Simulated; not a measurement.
**CHN (singlet): B3LYP, CAM-B3LYP over a scan of the distance N1–C2, 6-31G**

Aim: run CHN (singlet) with these functionals over a scan of the distance N1–C2, and hold them against the top wave-function level at the same points.

Computed with an electronic-structure code, Gaussian basis. Level: 6-31G, all electrons in the functionals.

Plan: B3LYP, CAM-B3LYP, at 0.937 Å; 1.032 Å; 1.146 Å; 1.251 Å; 1.383 Å; 1.582 Å; 1.857 Å; 2.149 Å; 2.523 Å; 3.060 Å; 3.813 Å.

27 further runs of the same task are left out: 1 for a known fault of the program, 23 that didn't finish, 3 set aside as unsound or not needed.

**1. The system**

The geometry derives from a PBE0/def2-TZVP stationary point (not a proven minimum). One bond is set to the value named and the two fragments are kept rigid.

3 atoms, charge 0, spin multiplicity 1.

Atoms are counted from 1 here; the program's logs count them from 0.

Bond lengths: N1–C2 1.146 Å, C2–H3 1.069 Å. Angles: N1–C2–H3 180.0°.

No dispersion term is added. B3LYP takes the VWN-RPA correlation.

The geometry shown and the zero of energy belong to the point 1.146 Å. The yardstick, FCI, and other wave-function levels (R restricted, U unrestricted, valence and pair active spaces) come from earlier runs.

**2. B3LYP, 0.937 Å**

in.yaml

```yaml
crystal:
  periodic: [false, false, false]
  atoms:
    - {symbol: N, position_ang: [0.000000, 0.000000, -0.980908]}
    - {symbol: C, position_ang: [0.000000, 0.000000, -0.043908]}
    - {symbol: H, position_ang: [0.000000, 0.000000, 1.024817]}
basis:
  gaussian: {orbitals: 6-31G}
hamiltonian: {xc: {name: B3LYP}}
```

Command:

```sh
$ dft run in.yaml --threads 1 --pin off --events-out ev --progress --plain --max-ram 2393MiB
```

Output:

```text
Functional definition: B3LYP
  name "B3LYP"
  cite "Stephens, Devlin, Chabalowski & Frisch, J. Phys. Chem. 98, 11623 (1994) doi:10.1021/j100096a001"
  cite "Becke, Phys. Rev. A 38, 3098 (1988) doi:10.1103/PhysRevA.38.3098"
  cite "Lee, Yang & Parr, Phys. Rev. B 37, 785 (1988) doi:10.1103/PhysRevB.37.785"
  cite "Vosko, Wilk & Nusair, Can. J. Phys. 58, 1200 (1980) doi:10.1139/p80-159"
  parameter a0 = 0.2
  parameter ax = 0.72
  parameter ac = 0.81
  exchange = (1 - a0 - ax)*slater_x + ax*b88_x + a0*exact_x
  correlation = (1 - ac)*vwn_rpa_c + ac*lyp_c
291 factors; integrals over basis functions are off by at most 2.1e-4 eV
mean field evaluation 1: about -2531.3937 eV, gradient 4.5e1 eV
mean field evaluation 2: about -2528.4091 eV, gradient 5.9e1 eV
mean field evaluation 4: about -2535.9078 eV, gradient 9.5e-1 eV
mean field evaluation 8: about -2535.9124 eV, gradient 8.3e-4 eV
a density is far from that of the atoms, so the factors are made again for it
313 factors; integrals over basis functions are off by at most 2.5e-5 eV
mean field evaluation 16: about -2535.9124 eV, gradient 4.4e-6 eV
mean field -2535.91241453 eV, -93.1930623306 hartree, gradient 4.4e-6 eV, S^2 0.000000; 0 other end points of the search recorded, 0 dependent functions left out
reference -2535.91252427 eV, -93.1930663637 hartree; 7, 7 occupied and 13, 13 virtual orbitals, 313 factors
Total energy: -2535.91252427 eV, -93.1930663637 hartree
```

It took 0.42 s on 1 thread of Arm Neoverse V1, shared host.

**3. B3LYP, 1.032 Å**

in.yaml

```yaml
crystal:
  periodic: [false, false, false]
  atoms:
    - {symbol: N, position_ang: [0.000000, 0.000000, -1.044242]}
    - {symbol: C, position_ang: [0.000000, 0.000000, -0.012242]}
    - {symbol: H, position_ang: [0.000000, 0.000000, 1.056483]}
basis:
  gaussian: {orbitals: 6-31G}
hamiltonian: {xc: {name: B3LYP}}
```

The command is unchanged.

Output, shortened:

```text
Functional definition: B3LYP
  name "B3LYP"
  cite "Stephens, Devlin, Chabalowski & Frisch, J. Phys. Chem. 98, 11623 (1994) doi:10.1021/j100096a001"
  cite "Becke, Phys. Rev. A 38, 3098 (1988) doi:10.1103/PhysRevA.38.3098"
  cite "Lee, Yang & Parr, Phys. Rev. B 37, 785 (1988) doi:10.1103/PhysRevB.37.785"
  cite "Vosko, Wilk & Nusair, Can. J. Phys. 58, 1200 (1980) doi:10.1139/p80-159"
[...]
291 factors; integrals over basis functions are off by at most 2.2e-4 eV
[...]
a density is far from that of the atoms, so the factors are made again for it
313 factors; integrals over basis functions are off by at most 2.8e-5 eV
[...]
mean field -2539.83203630 eV, -93.3371057741 hartree, gradient 4.0e-6 eV, S^2 0.000000; 0 other end points of the search recorded, 0 dependent functions left out
reference -2539.83214992 eV, -93.3371099497 hartree; 7, 7 occupied and 13, 13 virtual orbitals, 313 factors
Total energy: -2539.83214992 eV, -93.3371099497 hartree
```

Wall time 0.45 s (1 thread of Arm Neoverse V1, shared host).

**4. B3LYP, 1.146 Å**

in.yaml

```yaml
crystal:
  periodic: [false, false, false]
  atoms:
    - {symbol: N, position_ang: [0.000000, 0.000000, 1.119979]}
    - {symbol: C, position_ang: [0.000000, 0.000000, -0.025627]}
    - {symbol: H, position_ang: [0.000000, 0.000000, -1.094352]}
basis:
  gaussian: {orbitals: 6-31G}
hamiltonian: {xc: {name: B3LYP}}
```

Same command.

Output, shortened:

```text
Functional definition: B3LYP
  name "B3LYP"
  cite "Stephens, Devlin, Chabalowski & Frisch, J. Phys. Chem. 98, 11623 (1994) doi:10.1021/j100096a001"
  cite "Becke, Phys. Rev. A 38, 3098 (1988) doi:10.1103/PhysRevA.38.3098"
  cite "Lee, Yang & Parr, Phys. Rev. B 37, 785 (1988) doi:10.1103/PhysRevB.37.785"
  cite "Vosko, Wilk & Nusair, Can. J. Phys. 58, 1200 (1980) doi:10.1139/p80-159"
[...]
291 factors; integrals over basis functions are off by at most 2.2e-4 eV
[...]
a density is far from that of the atoms, so the factors are made again for it
314 factors; integrals over basis functions are off by at most 3.7e-5 eV
[...]
mean field -2541.30577872 eV, -93.3912648091 hartree, gradient 9.3e-6 eV, S^2 0.000000; 0 other end points of the search recorded, 0 dependent functions left out
reference -2541.30589712 eV, -93.3912691600 hartree; 7, 7 occupied and 13, 13 virtual orbitals, 314 factors
Total energy: -2541.30589712 eV, -93.3912691600 hartree
```

Run time: 0.45 s. Hardware: 1 thread of Arm Neoverse V1, shared host.

**5. B3LYP, 1.251 Å**

in.yaml

```yaml
crystal:
  periodic: [false, false, false]
  atoms:
    - {symbol: N, position_ang: [0.000000, 0.000000, 1.190242]}
    - {symbol: C, position_ang: [0.000000, 0.000000, -0.060758]}
    - {symbol: H, position_ang: [0.000000, 0.000000, -1.129483]}
basis:
  gaussian: {orbitals: 6-31G}
magnetization: {spin_polarized: true, initial_magnetization: 0}
hamiltonian: {xc: {name: B3LYP}}
```

Same command.

Output, shortened:

```text
Functional definition: B3LYP
  name "B3LYP"
  cite "Stephens, Devlin, Chabalowski & Frisch, J. Phys. Chem. 98, 11623 (1994) doi:10.1021/j100096a001"
  cite "Becke, Phys. Rev. A 38, 3098 (1988) doi:10.1103/PhysRevA.38.3098"
  cite "Lee, Yang & Parr, Phys. Rev. B 37, 785 (1988) doi:10.1103/PhysRevB.37.785"
  cite "Vosko, Wilk & Nusair, Can. J. Phys. 58, 1200 (1980) doi:10.1139/p80-159"
[...]
291 factors; integrals over basis functions are off by at most 2.3e-4 eV
[...]
a density is far from that of the atoms, so the factors are made again for it
308 factors; integrals over basis functions are off by at most 4.7e-5 eV
[...]
mean field -2540.99769534 eV, -93.3799429538 hartree, gradient 8.2e-6 eV, S^2 0.000000; 0 other end points of the search recorded, 0 dependent functions left out
reference -2540.99781757 eV, -93.3799474457 hartree; 7, 7 occupied and 13, 13 virtual orbitals, 308 factors
Total energy: -2540.99781757 eV, -93.3799474457 hartree
```

It took 0.66 s on 1 thread of Arm Neoverse V1, shared host.

From the report: ⟨S²⟩ of the determinant 0.000 (pure singlet: 0.00).

From 1.146 Å: +0.308 eV.

**6. B3LYP, 1.383 Å**

in.yaml

```yaml
crystal:
  periodic: [false, false, false]
  atoms:
    - {symbol: N, position_ang: [0.000000, 0.000000, 1.278242]}
    - {symbol: C, position_ang: [0.000000, 0.000000, -0.104758]}
    - {symbol: H, position_ang: [0.000000, 0.000000, -1.173483]}
basis:
  gaussian: {orbitals: 6-31G}
magnetization: {spin_polarized: true, initial_magnetization: 0}
hamiltonian: {xc: {name: B3LYP}}
```

The command is unchanged.

Output, shortened:

```text
Functional definition: B3LYP
  name "B3LYP"
  cite "Stephens, Devlin, Chabalowski & Frisch, J. Phys. Chem. 98, 11623 (1994) doi:10.1021/j100096a001"
  cite "Becke, Phys. Rev. A 38, 3098 (1988) doi:10.1103/PhysRevA.38.3098"
  cite "Lee, Yang & Parr, Phys. Rev. B 37, 785 (1988) doi:10.1103/PhysRevB.37.785"
  cite "Vosko, Wilk & Nusair, Can. J. Phys. 58, 1200 (1980) doi:10.1139/p80-159"
[...]
291 factors; integrals over basis functions are off by at most 2.4e-4 eV
[...]
a density is far from that of the atoms, so the factors are made again for it
311 factors; integrals over basis functions are off by at most 4.4e-5 eV
mean field -2539.56168447 eV, -93.3271705274 hartree, gradient 9.3e-6 eV, S^2 0.000000; 0 other end points of the search recorded, 0 dependent functions left out
reference -2539.56181042 eV, -93.3271751560 hartree; 7, 7 occupied and 13, 13 virtual orbitals, 311 factors
Total energy: -2539.56181042 eV, -93.3271751560 hartree
```

Wall time 0.72 s (1 thread of Arm Neoverse V1, shared host).

From the report: ⟨S²⟩ of the determinant 0.000 (pure singlet: 0.00).

From 1.146 Å: +1.744 eV.

**7. B3LYP, 1.582 Å**

in.yaml

```yaml
crystal:
  periodic: [false, false, false]
  atoms:
    - {symbol: N, position_ang: [0.000000, 0.000000, 1.410908]}
    - {symbol: C, position_ang: [0.000000, 0.000000, -0.171092]}
    - {symbol: H, position_ang: [0.000000, 0.000000, -1.239817]}
basis:
  gaussian: {orbitals: 6-31G}
magnetization: {spin_polarized: true, initial_magnetization: 0}
hamiltonian: {xc: {name: B3LYP}}
```

Launched as before.

Output, shortened:

```text
Functional definition: B3LYP
  name "B3LYP"
  cite "Stephens, Devlin, Chabalowski & Frisch, J. Phys. Chem. 98, 11623 (1994) doi:10.1021/j100096a001"
  cite "Becke, Phys. Rev. A 38, 3098 (1988) doi:10.1103/PhysRevA.38.3098"
  cite "Lee, Yang & Parr, Phys. Rev. B 37, 785 (1988) doi:10.1103/PhysRevB.37.785"
  cite "Vosko, Wilk & Nusair, Can. J. Phys. 58, 1200 (1980) doi:10.1139/p80-159"
[...]
291 factors; integrals over basis functions are off by at most 2.6e-4 eV
[...]
mean field -2536.88334511 eV, -93.2287433714 hartree, gradient 2.6e-5 eV, S^2 0.583765; 5 other end points of the search recorded, 0 dependent functions left out
reference -2536.88347480 eV, -93.2287481374 hartree; 7, 7 occupied and 13, 13 virtual orbitals, 291 factors
Total energy: -2536.88347480 eV, -93.2287481374 hartree
```

Wall time 1.3 s (1 thread of Arm Neoverse V1, shared host).

From the report: ⟨S²⟩ of the determinant 0.584 (pure singlet: 0.00). The determinant is far from a pure spin state, so its energy mixes those of several spin states (harmless only where they are near-degenerate, as at dissociation).

From 1.146 Å: +4.422 eV.

**8. B3LYP, 1.857 Å**

in.yaml

```yaml
crystal:
  periodic: [false, false, false]
  atoms:
    - {symbol: N, position_ang: [0.000000, 0.000000, 1.594242]}
    - {symbol: C, position_ang: [0.000000, 0.000000, -0.262758]}
    - {symbol: H, position_ang: [0.000000, 0.000000, -1.331483]}
basis:
  gaussian: {orbitals: 6-31G}
magnetization: {spin_polarized: true, initial_magnetization: 0}
hamiltonian: {xc: {name: B3LYP}}
```

Same command.

Output, shortened:

```text
Functional definition: B3LYP
  name "B3LYP"
  cite "Stephens, Devlin, Chabalowski & Frisch, J. Phys. Chem. 98, 11623 (1994) doi:10.1021/j100096a001"
  cite "Becke, Phys. Rev. A 38, 3098 (1988) doi:10.1103/PhysRevA.38.3098"
  cite "Lee, Yang & Parr, Phys. Rev. B 37, 785 (1988) doi:10.1103/PhysRevB.37.785"
  cite "Vosko, Wilk & Nusair, Can. J. Phys. 58, 1200 (1980) doi:10.1139/p80-159"
[...]
291 factors; integrals over basis functions are off by at most 2.8e-4 eV
[...]
mean field -2534.33825449 eV, -93.1352130165 hartree, gradient 8.0e-5 eV, S^2 1.487979; 4 other end points of the search recorded, 0 dependent functions left out
reference -2534.33838895 eV, -93.1352179576 hartree; 7, 7 occupied and 13, 13 virtual orbitals, 291 factors
Total energy: -2534.33838895 eV, -93.1352179576 hartree
```

Wall time 1.4 s (1 thread of Arm Neoverse V1, shared host).

From the report: ⟨S²⟩ of the determinant 1.488 (pure singlet: 0.00). The determinant is far from a pure spin state, so its energy mixes those of several spin states (harmless only where they are near-degenerate, as at dissociation).

From 1.146 Å: +6.968 eV.

**9. B3LYP, 2.149 Å**

in.yaml

```yaml
crystal:
  periodic: [false, false, false]
  atoms:
    - {symbol: N, position_ang: [0.000000, 0.000000, 1.788908]}
    - {symbol: C, position_ang: [0.000000, 0.000000, -0.360092]}
    - {symbol: H, position_ang: [0.000000, 0.000000, -1.428817]}
basis:
  gaussian: {orbitals: 6-31G}
magnetization: {spin_polarized: true, initial_magnetization: 0}
hamiltonian: {xc: {name: B3LYP}}
```

Launched as before.

Output, shortened:

```text
Functional definition: B3LYP
  name "B3LYP"
  cite "Stephens, Devlin, Chabalowski & Frisch, J. Phys. Chem. 98, 11623 (1994) doi:10.1021/j100096a001"
  cite "Becke, Phys. Rev. A 38, 3098 (1988) doi:10.1103/PhysRevA.38.3098"
  cite "Lee, Yang & Parr, Phys. Rev. B 37, 785 (1988) doi:10.1103/PhysRevB.37.785"
  cite "Vosko, Wilk & Nusair, Can. J. Phys. 58, 1200 (1980) doi:10.1139/p80-159"
[...]
291 factors; integrals over basis functions are off by at most 2.8e-4 eV
[...]
mean field -2532.72776429 eV, -93.0760285932 hartree, gradient 1.5e-5 eV, S^2 2.124301; 8 other end points of the search recorded, 0 dependent functions left out
reference -2532.72790522 eV, -93.0760337721 hartree; 7, 7 occupied and 13, 13 virtual orbitals, 291 factors
Total energy: -2532.72790522 eV, -93.0760337721 hartree
```

Run time: 1.6 s. Hardware: 1 thread of Arm Neoverse V1, shared host.

From the report: ⟨S²⟩ of the determinant 2.124 (pure singlet: 0.00). The determinant is far from a pure spin state, so its energy mixes those of several spin states (harmless only where they are near-degenerate, as at dissociation).

From 1.146 Å: +8.578 eV.

**10. B3LYP, 2.523 Å**

in.yaml

```yaml
crystal:
  periodic: [false, false, false]
  atoms:
    - {symbol: N, position_ang: [0.000000, 0.000000, 2.038242]}
    - {symbol: C, position_ang: [0.000000, 0.000000, -0.484758]}
    - {symbol: H, position_ang: [0.000000, 0.000000, -1.553483]}
basis:
  gaussian: {orbitals: 6-31G}
magnetization: {spin_polarized: true, initial_magnetization: 0}
hamiltonian: {xc: {name: B3LYP}}
```

Same command.

Output, shortened:

```text
Functional definition: B3LYP
  name "B3LYP"
  cite "Stephens, Devlin, Chabalowski & Frisch, J. Phys. Chem. 98, 11623 (1994) doi:10.1021/j100096a001"
  cite "Becke, Phys. Rev. A 38, 3098 (1988) doi:10.1103/PhysRevA.38.3098"
  cite "Lee, Yang & Parr, Phys. Rev. B 37, 785 (1988) doi:10.1103/PhysRevB.37.785"
  cite "Vosko, Wilk & Nusair, Can. J. Phys. 58, 1200 (1980) doi:10.1139/p80-159"
[...]
291 factors; integrals over basis functions are off by at most 3.0e-4 eV
[...]
mean field -2531.81096387 eV, -93.0423367990 hartree, gradient 2.0e-5 eV, S^2 2.699038; 2 other end points of the search recorded, 0 dependent functions left out
reference -2531.81111193 eV, -93.0423422403 hartree; 7, 7 occupied and 13, 13 virtual orbitals, 291 factors
Total energy: -2531.81111193 eV, -93.0423422403 hartree
```

Run time: 1 s. Hardware: 1 thread of Arm Neoverse V1, shared host.

From the report: ⟨S²⟩ of the determinant 2.699 (pure singlet: 0.00). The determinant is far from a pure spin state, so its energy mixes those of several spin states (harmless only where they are near-degenerate, as at dissociation).

From 1.146 Å: +9.495 eV.

**11. B3LYP, 3.060 Å**

in.yaml

```yaml
crystal:
  periodic: [false, false, false]
  atoms:
    - {symbol: N, position_ang: [0.000000, 0.000000, 2.396242]}
    - {symbol: C, position_ang: [0.000000, 0.000000, -0.663758]}
    - {symbol: H, position_ang: [0.000000, 0.000000, -1.732483]}
basis:
  gaussian: {orbitals: 6-31G}
magnetization: {spin_polarized: true, initial_magnetization: 0}
hamiltonian: {xc: {name: B3LYP}}
```

The command is unchanged.

Output, shortened:

```text
Functional definition: B3LYP
  name "B3LYP"
  cite "Stephens, Devlin, Chabalowski & Frisch, J. Phys. Chem. 98, 11623 (1994) doi:10.1021/j100096a001"
  cite "Becke, Phys. Rev. A 38, 3098 (1988) doi:10.1103/PhysRevA.38.3098"
  cite "Lee, Yang & Parr, Phys. Rev. B 37, 785 (1988) doi:10.1103/PhysRevB.37.785"
  cite "Vosko, Wilk & Nusair, Can. J. Phys. 58, 1200 (1980) doi:10.1139/p80-159"
[...]
291 factors; integrals over basis functions are off by at most 3.1e-4 eV
[...]
mean field -2531.44766394 eV, -93.0289857730 hartree, gradient 1.2e-6 eV, S^2 2.948034; 2 other end points of the search recorded, 0 dependent functions left out
reference -2531.44781930 eV, -93.0289914823 hartree; 7, 7 occupied and 13, 13 virtual orbitals, 291 factors
Total energy: -2531.44781930 eV, -93.0289914823 hartree
```

Wall time 1.7 s (1 thread of Arm Neoverse V1, shared host).

From the report: ⟨S²⟩ of the determinant 2.948 (pure singlet: 0.00). The determinant is far from a pure spin state, so its energy mixes those of several spin states (harmless only where they are near-degenerate, as at dissociation).

From 1.146 Å: +9.858 eV.

**12. B3LYP, 3.813 Å**

in.yaml

```yaml
crystal:
  periodic: [false, false, false]
  atoms:
    - {symbol: N, position_ang: [0.000000, 0.000000, 2.898242]}
    - {symbol: C, position_ang: [0.000000, 0.000000, -0.914758]}
    - {symbol: H, position_ang: [0.000000, 0.000000, -1.983483]}
basis:
  gaussian: {orbitals: 6-31G}
magnetization: {spin_polarized: true, initial_magnetization: 0}
hamiltonian: {xc: {name: B3LYP}}
```

Launched as before.

Output, shortened:

```text
Functional definition: B3LYP
  name "B3LYP"
  cite "Stephens, Devlin, Chabalowski & Frisch, J. Phys. Chem. 98, 11623 (1994) doi:10.1021/j100096a001"
  cite "Becke, Phys. Rev. A 38, 3098 (1988) doi:10.1103/PhysRevA.38.3098"
  cite "Lee, Yang & Parr, Phys. Rev. B 37, 785 (1988) doi:10.1103/PhysRevB.37.785"
  cite "Vosko, Wilk & Nusair, Can. J. Phys. 58, 1200 (1980) doi:10.1139/p80-159"
[...]
291 factors; integrals over basis functions are off by at most 3.1e-4 eV
[...]
mean field -2531.35507886 eV, -93.0255833339 hartree, gradient 9.9e-6 eV, S^2 2.999192; 2 other end points of the search recorded, 0 dependent functions left out
reference -2531.35524869 eV, -93.0255895752 hartree; 7, 7 occupied and 13, 13 virtual orbitals, 291 factors
Total energy: -2531.35524869 eV, -93.0255895752 hartree
```

Run time: 2.2 s. Hardware: 1 thread of Arm Neoverse V1, shared host.

From the report: ⟨S²⟩ of the determinant 2.999 (pure singlet: 0.00). The determinant is far from a pure spin state, so its energy mixes those of several spin states (harmless only where they are near-degenerate, as at dissociation).

From 1.146 Å: +9.951 eV.

**13. CAM-B3LYP, 0.937 Å**

in.yaml

```yaml
crystal:
  periodic: [false, false, false]
  atoms:
    - {symbol: N, position_ang: [0.000000, 0.000000, -0.980908]}
    - {symbol: C, position_ang: [0.000000, 0.000000, -0.043908]}
    - {symbol: H, position_ang: [0.000000, 0.000000, 1.024817]}
basis:
  gaussian: {orbitals: 6-31G}
hamiltonian: {xc: {name: CAM-B3LYP}}
```

Launched as before.

Output, shortened:

```text
Functional definition: CAM-B3LYP
  name "CAM-B3LYP"
  cite "Yanai, Tew & Handy, Chem. Phys. Lett. 393, 51 (2004) doi:10.1016/j.cplett.2004.06.011"
  cite "Iikura, Tsuneda, Yanai & Hirao, J. Chem. Phys. 115, 3540 (2001) doi:10.1063/1.1383587"
  cite "Becke, Phys. Rev. A 38, 3098 (1988) doi:10.1103/PhysRevA.38.3098"
  cite "Lee, Yang & Parr, Phys. Rev. B 37, 785 (1988) doi:10.1103/PhysRevB.37.785"
  cite "Vosko, Wilk & Nusair, Can. J. Phys. 58, 1200 (1980) doi:10.1139/p80-159"
[...]
  # Exact exchange under (alpha + beta erf(omega r))/r, Becke's under what is left of 1/r.
[...]
291 factors; integrals over basis functions are off by at most 2.1e-4 eV
96 factors; integrals over basis functions are off by at most 5.6e-6 eV
[...]
a density is far from that of the atoms, so the factors are made again for it
313 factors; integrals over basis functions are off by at most 2.5e-5 eV
96 factors; integrals over basis functions are off by at most 2.7e-6 eV
[...]
mean field -2534.67793887 eV, -93.1476961872 hartree, gradient 2.6e-5 eV, S^2 0.000000; 0 other end points of the search recorded, 0 dependent functions left out
reference -2534.67799270 eV, -93.1476981653 hartree; 7, 7 occupied and 13, 13 virtual orbitals, 313 factors
Total energy: -2534.67799270 eV, -93.1476981653 hartree
```

Wall time 0.51 s (1 thread of Arm Neoverse V1, shared host).

**14. CAM-B3LYP, 1.032 Å**

in.yaml

```yaml
crystal:
  periodic: [false, false, false]
  atoms:
    - {symbol: N, position_ang: [0.000000, 0.000000, -1.044242]}
    - {symbol: C, position_ang: [0.000000, 0.000000, -0.012242]}
    - {symbol: H, position_ang: [0.000000, 0.000000, 1.056483]}
basis:
  gaussian: {orbitals: 6-31G}
hamiltonian: {xc: {name: CAM-B3LYP}}
```

Same command.

Output, shortened:

```text
Functional definition: CAM-B3LYP
  name "CAM-B3LYP"
  cite "Yanai, Tew & Handy, Chem. Phys. Lett. 393, 51 (2004) doi:10.1016/j.cplett.2004.06.011"
  cite "Iikura, Tsuneda, Yanai & Hirao, J. Chem. Phys. 115, 3540 (2001) doi:10.1063/1.1383587"
  cite "Becke, Phys. Rev. A 38, 3098 (1988) doi:10.1103/PhysRevA.38.3098"
  cite "Lee, Yang & Parr, Phys. Rev. B 37, 785 (1988) doi:10.1103/PhysRevB.37.785"
  cite "Vosko, Wilk & Nusair, Can. J. Phys. 58, 1200 (1980) doi:10.1139/p80-159"
[...]
  # Exact exchange under (alpha + beta erf(omega r))/r, Becke's under what is left of 1/r.
[...]
291 factors; integrals over basis functions are off by at most 2.2e-4 eV
96 factors; integrals over basis functions are off by at most 5.6e-6 eV
[...]
a density is far from that of the atoms, so the factors are made again for it
313 factors; integrals over basis functions are off by at most 2.8e-5 eV
96 factors; integrals over basis functions are off by at most 3.5e-6 eV
[...]
mean field -2538.54208041 eV, -93.2897007695 hartree, gradient 2.6e-5 eV, S^2 0.000000; 0 other end points of the search recorded, 0 dependent functions left out
reference -2538.54213615 eV, -93.2897028178 hartree; 7, 7 occupied and 13, 13 virtual orbitals, 313 factors
Total energy: -2538.54213615 eV, -93.2897028178 hartree
```

It took 0.51 s on 1 thread of Arm Neoverse V1, shared host.

(Continued in part 2 of 2.)
